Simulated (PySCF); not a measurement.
## Isomerisation enthalpies of C3H7F

**The experiment to reproduce.**

From CRC Handbook of Chemistry and Physics, for the gas at 298.15 K: enthalpy of formation of `CC(C)F` -293.5 kJ/mol; enthalpy of formation of `CCCF` (1-fluoropropane) -285.9 kJ/mol.

The results are set against them at the end.

Differences of these values give the isomerisation enthalpies. Geometries: PBE0-D3(BJ)/def2-SVP; runs in PySCF, gas phase, with a dispersion term only where the level names one. Total electronic energies (Eh):

```
SMILES  PBE0-D3(BJ)/def2-SVP
CC(C)F            -217.97858
  CCCF            -217.97215
```

Geometry of `CC(C)F` (Å):
```
atom  x, y, z in Å
C1    -1.283   -0.351    0.076
C2    -0.149    0.569   -0.313
C3     1.222   -0.047   -0.152
F4    -0.215    1.706    0.477
H5    -1.163   -0.689    1.117
H6    -1.309   -1.237   -0.576
H7    -2.247    0.171   -0.009
H8    -0.284    0.903   -1.359
H9     1.372   -0.382    0.886
H10    1.342   -0.915   -0.817
H11    2.004    0.687   -0.395
```

Geometry of `CCCF` (Å):
```
atom  x, y, z in Å
C1    -1.2684   -0.2197   -0.0449
C2    -0.0057    0.6177    0.0755
C3     1.2585   -0.2089    0.0480
F4     1.3438   -0.9160   -1.1294
H5    -1.3617   -0.9265    0.7954
H6    -2.1703    0.4097   -0.0551
H7    -1.2522   -0.8074   -0.9743
H8     0.0408    1.3533   -0.7454
H9    -0.0100    1.2001    1.0129
H10    1.2733   -0.9338    0.8823
H11    2.1536    0.4312    0.1329
```

Zero-point and thermal terms are left out, so the computed numbers are electronic energies.

## Comparison

Relative to `CC(C)F`, the lowest by measurement, in kJ/mol (measured: enthalpies at 298.15 K; computed: electronic energies):

| SMILES | measured | PBE0-D3(BJ)/def2-SVP |
| --- | --- | --- |
| CC(C)F | 0.0 | 0.0 |
| CCCF | 7.6 | 16.9 |

Measured values: -293.5 kJ/mol (298.15 K; CRC Handbook of Chemistry and Physics) for the first row; the others come from the same table. Unsigned miss: PBE0-D3(BJ)/def2-SVP 9.3 kJ/mol. One conformer stands for `CCCF`, not necessarily the lowest, while the measurement averages over conformers. Where a level misses, the cause wasn't examined.

Of two timed runs behind this (PBE0-D3(BJ)/def2-SVP geometry optimisation; inputs of 11 atoms), the shorter took 11 s of wall time and the longer 15 s, on one thread of Arm Neoverse N1 (where recorded). Some hosts were shared with other jobs, which can slow a run.
